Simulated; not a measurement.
Rock-salt NaCl, relaxed (plane waves) with several semilocal functionals. Each gives its own volume and its own zone-centre TO phonon frequency:

```csv
level,V0 (Å³/atom),zone-centre TO phonon frequency (cm⁻¹),ln V0,ln ω_TO
LDA,20.394,188.3,3.0152,5.2380
PBEsol,21.970,166.4,3.0897,5.1144
PBE,23.100,151.0,3.1398,5.0173
```

Question: Fit a straight line to ln ω_TO against ln V0. What does it predict for r²SCAN, whose volume is 22.038 Å³/atom?

Answer: With x = ln V0 and y = ln ω_TO: means 3.08157 and 5.12323; Σ(Δx Δy) = -0.01386, Σ(Δx²) = 0.007862, so the slope is -1.76. At x = 3.0928 the line gives y = 5.12323 + (-1.76) × (3.0928 − 3.08157) = 5.1035, or 164.6 cm⁻¹. The run with r²SCAN gives 173.7 cm⁻¹, +5.5 % from the line. The rows used scatter about it by up to 0.5 %, while the largest value lies 25 % above the smallest.

Measured: 172 cm⁻¹ (measured, temperature not stated, no zero-point or thermal correction, our sources range from 164 to 178; as tabulated in arXiv:2311.05107).

The program's density-functional and Hartree–Fock values are scalar-relativistic unless marked +SOC, with PAW data made under PBE.

The program is a first-principles code.
